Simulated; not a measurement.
**The magnesium atom (singlet): density functionals in 6-31G**

Aim: run the magnesium atom (singlet) with a set of functionals in one basis and compare levels, spin and time.

Method: 6-31G, all electrons in the functionals, frozen cores in the correlation of double hybrids and RPA; program: unnamed code, Gaussian basis.

Plan: SPW92, PBE, BLYP, revPBE, r2SCAN, B97M-V, PBE0, B3LYP, r2SCANh, r2SCAN0, BHLYP, CAM-B3LYP, wB97X-V, wB97M-V, HSE06, B2PLYP, PBE-QIDH, RPA-PBE.

## 1. The atom

A free atom, in its lowest state of this spin that the program finds.

1 atom, charge 0, spin multiplicity 1.

No dispersion term is added; B97M-V, wB97X-V, wB97M-V hold VV10 nonlocal correlation. B3LYP takes the VWN-RPA correlation. HSE06 is the plane-wave form.

## 2. SPW92 (restricted)

File in.yaml:

```yaml
crystal:
  periodic: [false, false, false]
  atoms:
    - {symbol: Mg, position_ang: [0.000000, 0.000000, 0.000000]}
basis:
  gaussian: {orbitals: 6-31G}
hamiltonian: {xc: {name: SPW92}}
```

On the command line:

```
$ dft run in.yaml --threads 1 --pin off --events-out ev --progress --plain --max-ram 3916MiB
```

Standard output:

```text
Functional definition: SPW92
  name "SPW92"
  cite "Dirac, Proc. Camb. Phil. Soc. 26, 376 (1930) doi:10.1017/S0305004100016108"
  cite "Slater, Phys. Rev. 81, 385 (1951) doi:10.1103/PhysRev.81.385"
  cite "Perdew & Wang, Phys. Rev. B 45, 13244 (1992) doi:10.1103/PhysRevB.45.13244"
  exchange = slater_x
  correlation = pw_c
53 factors; integrals over basis functions are off by at most 4.3e-5 eV
mean field evaluation 1: about -5417.8833 eV, gradient 8.7e-1 eV
mean field evaluation 2: about -5417.8829 eV, gradient 8.7e-1 eV
mean field evaluation 4: about -5417.8845 eV, gradient 7.1e-3 eV
mean field evaluation 8: about -5417.8845 eV, gradient 6.2e-5 eV
mean field -5417.88454329 eV, -199.1035845918 hartree, gradient 6.2e-5 eV, S^2 0.000000; 0 other end points of the search recorded, 0 dependent functions left out
reference -5417.88456650 eV, -199.1035854448 hartree; 6, 6 occupied and 7, 7 virtual orbitals, 53 factors
Total energy: -5417.88456650 eV, -199.1035854448 hartree
```

It took 0.32 s on 1 thread of Intel Xeon, shared host.

## 3. PBE (restricted)

in.yaml, as its differences from that of step 2:

```diff
@@ -6,2 +6,3 @@
   gaussian: {orbitals: 6-31G}
-hamiltonian: {xc: {name: SPW92}}
+hamiltonian: {xc: {name: PBE}}
+output: {orbitals: {seedname: orbitals}}
```

Launched as before.

Standard output:

```text
Functional definition: PBE
  name "PBE"
  cite "Perdew, Burke & Ernzerhof, Phys. Rev. Lett. 77, 3865 (1996) doi:10.1103/PhysRevLett.77.3865"
  parent pbe
  parameter kappa = 0.804
  parameter beta = 0.06672455060314922
  exchange = pbe_x(kappa = kappa, mu = beta*pi^2/3)
  correlation = pbe_c(beta = beta)
53 factors; integrals over basis functions are off by at most 4.3e-5 eV
mean field evaluation 1: about -5440.3444 eV, gradient 7.1e-1 eV
mean field evaluation 2: about -5440.3441 eV, gradient 7.1e-1 eV
mean field evaluation 4: about -5440.3452 eV, gradient 5.2e-3 eV
mean field evaluation 8: about -5440.3452 eV, gradient 4.3e-5 eV
mean field -5440.34520113 eV, -199.9289985433 hartree, gradient 4.3e-5 eV, S^2 0.000000; 0 other end points of the search recorded, 0 dependent functions left out
reference -5440.34522526 eV, -199.9289994299 hartree; 6, 6 occupied and 7, 7 virtual orbitals, 53 factors
Total energy: -5440.34522526 eV, -199.9289994299 hartree
```

Run time: 0.41 s. Hardware: 1 thread of Intel Xeon, shared host.

## 4. BLYP (restricted)

File in.yaml:

```yaml
crystal:
  periodic: [false, false, false]
  atoms:
    - {symbol: Mg, position_ang: [0.000000, 0.000000, 0.000000]}
basis:
  gaussian: {orbitals: 6-31G}
hamiltonian: {xc: {name: BLYP}}
```

The command is unchanged.

Standard output:

```text
Functional definition: BLYP
  name "BLYP"
  cite "Becke, Phys. Rev. A 38, 3098 (1988) doi:10.1103/PhysRevA.38.3098"
  cite "Lee, Yang & Parr, Phys. Rev. B 37, 785 (1988) doi:10.1103/PhysRevB.37.785"
  parameter beta = 0.0042
  parameter a = 0.04918
  parameter b = 0.132
  parameter c = 0.2533
  parameter d = 0.349
  exchange = b88_x(beta = beta)
  correlation = lyp_c(a = a, b = b, c = c, d = d)
53 factors; integrals over basis functions are off by at most 4.3e-5 eV
mean field evaluation 1: about -5444.0079 eV, gradient 7.5e-1 eV
mean field evaluation 2: about -5444.0075 eV, gradient 7.6e-1 eV
mean field evaluation 4: about -5444.0091 eV, gradient 3.4e-3 eV
mean field evaluation 8: about -5444.0090 eV, gradient 6.1e-5 eV
mean field -5444.00904654 eV, -200.0636423783 hartree, gradient 6.1e-5 eV, S^2 0.000000; 0 other end points of the search recorded, 0 dependent functions left out
reference -5444.00924060 eV, -200.0636495100 hartree; 6, 6 occupied and 7, 7 virtual orbitals, 53 factors
Total energy: -5444.00924060 eV, -200.0636495100 hartree
```

Wall time 0.29 s (1 thread of Intel Xeon, shared host).

## 5. revPBE (restricted)

in.yaml, as its differences from that of step 4:

```diff
@@ -6,2 +6,2 @@
   gaussian: {orbitals: 6-31G}
-hamiltonian: {xc: {name: BLYP}}
+hamiltonian: {xc: {name: revPBE}}
```

Same command.

Standard output:

```text
Functional definition: revPBE
  name "revPBE"
  cite "Zhang & Yang, Phys. Rev. Lett. 80, 890 (1998) doi:10.1103/PhysRevLett.80.890"
  cite "Perdew, Burke & Ernzerhof, Phys. Rev. Lett. 77, 3865 (1996) doi:10.1103/PhysRevLett.77.3865"
  parameter kappa = 1.245
  parameter beta = 0.06672455060314922
  exchange = pbe_x(kappa = kappa, mu = beta*pi^2/3)
  correlation = pbe_c(beta = beta)
53 factors; integrals over basis functions are off by at most 4.3e-5 eV
mean field evaluation 1: about -5442.5585 eV, gradient 6.6e-1 eV
mean field evaluation 2: about -5442.5583 eV, gradient 6.6e-1 eV
mean field evaluation 4: about -5442.5592 eV, gradient 4.4e-3 eV
mean field evaluation 8: about -5442.5592 eV, gradient 2.9e-5 eV
mean field -5442.55921089 eV, -200.0103619010 hartree, gradient 2.9e-5 eV, S^2 0.000000; 0 other end points of the search recorded, 0 dependent functions left out
reference -5442.55924066 eV, -200.0103629950 hartree; 6, 6 occupied and 7, 7 virtual orbitals, 53 factors
Total energy: -5442.55924066 eV, -200.0103629950 hartree
```

It took 0.38 s on 1 thread of Intel Xeon, shared host.

## 6. r2SCAN (restricted)

in.yaml, as its differences from that of step 5:

```diff
@@ -6,2 +6,2 @@
   gaussian: {orbitals: 6-31G}
-hamiltonian: {xc: {name: revPBE}}
+hamiltonian: {xc: {name: r2SCAN}}
```

The command is unchanged.

Standard output:

```text
Functional definition: r2SCAN
  name "r2SCAN"
  cite "Furness, Kaplan, Ning, Perdew & Sun, J. Phys. Chem. Lett. 11, 8208 (2020) doi:10.1021/acs.jpclett.0c02405"
  cite "Furness, Kaplan, Ning, Perdew & Sun, J. Phys. Chem. Lett. 11, 9248 (2020) doi:10.1021/acs.jpclett.0c03077"
  parent r2scan
  parameter k0 = 0.174
  parameter k1 = 0.065
  parameter a1 = 4.9479
  exchange = r2scan_x(k0 = k0, k1 = k1, a1 = a1)
  correlation = r2scan_c
53 factors; integrals over basis functions are off by at most 4.3e-5 eV
mean field evaluation 1: about -5442.8295 eV, gradient 4.3e-1 eV
mean field evaluation 2: about -5442.8295 eV, gradient 4.3e-1 eV
mean field evaluation 4: about -5442.8300 eV, gradient 5.6e-4 eV
mean field evaluation 8: about -5442.8300 eV, gradient 7.8e-5 eV
mean field -5442.82999301 eV, -200.0203129606 hartree, gradient 7.8e-5 eV, S^2 0.000000; 0 other end points of the search recorded, 0 dependent functions left out
reference -5442.83000081 eV, -200.0203132470 hartree; 6, 6 occupied and 7, 7 virtual orbitals, 53 factors
Total energy: -5442.83000081 eV, -200.0203132470 hartree
```

It took 0.63 s on 1 thread of Intel Xeon, shared host.

## 7. B97M-V (restricted)

in.yaml, as its differences from that of step 6:

```diff
@@ -6,2 +6,2 @@
   gaussian: {orbitals: 6-31G}
-hamiltonian: {xc: {name: r2SCAN}}
+hamiltonian: {xc: {name: B97M-V}}
```

Same command.

Standard output, cut to the lines that bear on the results:

```text
Functional definition: B97M-V
  name "B97M-V"
  cite "Mardirossian & Head-Gordon, J. Chem. Phys. 142, 074111 (2015) doi:10.1063/1.4907719"
  cite "Becke, J. Chem. Phys. 107, 8554 (1997) doi:10.1063/1.475007"
  cite "Vydrov & Van Voorhis, J. Chem. Phys. 133, 244103 (2010) doi:10.1063/1.3521275"
  # Of w^i u^j: cxij and so on, Table III.
[...]
  gx(w, u) = cx00 + cx01*u + cx02*u^2 + (cx10 + cx11*u)*w
  gss(w, u) = css00 + css02*u^2 + css10*w + (css32*w^3 + css42*w^4)*u^2
  gos(w, u) = cos00 + cos01*u + cos03*u^3 + cos10*w + cos32*w^3*u^2
[...]
      + integral(e_c_pw_mod_opposite_spin*gos(b97_w_opposite, b97_u_opposite)) + vv10(b, c)
53 factors; integrals over basis functions are off by at most 4.3e-5 eV
[...]
mean field -5442.52267570 eV, -200.0090192577 hartree, gradient 9.0e-6 eV, S^2 0.000000; 0 other end points of the search recorded, 0 dependent functions left out
reference -5442.52271056 eV, -200.0090205386 hartree; 6, 6 occupied and 7, 7 virtual orbitals, 53 factors
Total energy: -5442.52271056 eV, -200.0090205386 hartree
```

Wall time 0.78 s (1 thread of Intel Xeon, shared host).

## 8. PBE0 (restricted)

in.yaml, as its differences from that of step 7:

```diff
@@ -6,2 +6,3 @@
   gaussian: {orbitals: 6-31G}
-hamiltonian: {xc: {name: B97M-V}}
+hamiltonian: {xc: {name: PBE0}}
+output: {orbitals: {seedname: orbitals}}
```

Launched as before.

Standard output:

```text
Functional definition: PBE0
  name "PBE0"
  cite "Adamo & Barone, J. Chem. Phys. 110, 6158 (1999) doi:10.1063/1.478522"
  cite "Perdew, Burke & Ernzerhof, Phys. Rev. Lett. 77, 3865 (1996) doi:10.1103/PhysRevLett.77.3865"
  parent pbe
  parameter a = 0.25
  parameter kappa = 0.804
  parameter beta = 0.06672455060314922
  exchange = (1 - a)*pbe_x(kappa = kappa, mu = beta*pi^2/3) + a*exact_x
  correlation = pbe_c(beta = beta)
53 factors; integrals over basis functions are off by at most 4.3e-5 eV
mean field evaluation 1: about -5440.8587 eV, gradient 2.4e-1 eV
mean field evaluation 2: about -5440.8586 eV, gradient 2.4e-1 eV
mean field evaluation 4: about -5440.8588 eV, gradient 1.5e-3 eV
mean field evaluation 8: about -5440.8588 eV, gradient 2.0e-5 eV
mean field -5440.85884234 eV, -199.9478745096 hartree, gradient 2.0e-5 eV, S^2 0.000000; 0 other end points of the search recorded, 0 dependent functions left out
reference -5440.85886034 eV, -199.9478751711 hartree; 6, 6 occupied and 7, 7 virtual orbitals, 53 factors
Total energy: -5440.85886034 eV, -199.9478751711 hartree
```

Wall time 0.34 s (1 thread of Intel Xeon, shared host).

## 9. B3LYP (restricted)

File in.yaml:

```yaml
crystal:
  periodic: [false, false, false]
  atoms:
    - {symbol: Mg, position_ang: [0.000000, 0.000000, 0.000000]}
basis:
  gaussian: {orbitals: 6-31G}
hamiltonian: {xc: {name: B3LYP}}
```

Same command.

Standard output, cut to the lines that bear on the results:

```text
Functional definition: B3LYP
  name "B3LYP"
  cite "Stephens, Devlin, Chabalowski & Frisch, J. Phys. Chem. 98, 11623 (1994) doi:10.1021/j100096a001"
  cite "Becke, Phys. Rev. A 38, 3098 (1988) doi:10.1103/PhysRevA.38.3098"
  cite "Lee, Yang & Parr, Phys. Rev. B 37, 785 (1988) doi:10.1103/PhysRevB.37.785"
  cite "Vosko, Wilk & Nusair, Can. J. Phys. 58, 1200 (1980) doi:10.1139/p80-159"
[...]
53 factors; integrals over basis functions are off by at most 4.3e-5 eV
[...]
mean field -5444.39797089 eV, -200.0779350848 hartree, gradient 9.0e-6 eV, S^2 0.000000; 0 other end points of the search recorded, 0 dependent functions left out
reference -5444.39811631 eV, -200.0779404288 hartree; 6, 6 occupied and 7, 7 virtual orbitals, 53 factors
Total energy: -5444.39811631 eV, -200.0779404288 hartree
```

It took 0.28 s on 1 thread of Intel Xeon, shared host.

## 10. r2SCANh (restricted)

in.yaml, as its differences from that of step 9:

```diff
@@ -6,2 +6,2 @@
   gaussian: {orbitals: 6-31G}
-hamiltonian: {xc: {name: B3LYP}}
+hamiltonian: {xc: {name: r2SCANh}}
```

The command is unchanged.

Standard output, cut to the lines that bear on the results:

```text
Functional definition: r2SCANh
  name "r2SCANh"
  cite "Bursch, Neugebauer, Ehlert & Grimme, J. Chem. Phys. 156, 134105 (2022) doi:10.1063/5.0086040"
  cite "Furness, Kaplan, Ning, Perdew & Sun, J. Phys. Chem. Lett. 11, 8208 (2020) doi:10.1021/acs.jpclett.0c02405"
  cite "Furness, Kaplan, Ning, Perdew & Sun, J. Phys. Chem. Lett. 11, 9248 (2020) doi:10.1021/acs.jpclett.0c03077"
  parent r2scan
[...]
53 factors; integrals over basis functions are off by at most 4.3e-5 eV
[...]
mean field -5442.79396717 eV, -200.0189890353 hartree, gradient 2.2e-5 eV, S^2 0.000000; 0 other end points of the search recorded, 0 dependent functions left out
reference -5442.79397428 eV, -200.0189892966 hartree; 6, 6 occupied and 7, 7 virtual orbitals, 53 factors
Total energy: -5442.79397428 eV, -200.0189892966 hartree
```

It took 0.63 s on 1 thread of Intel Xeon, shared host.

(Continued in part 2 of 2.)
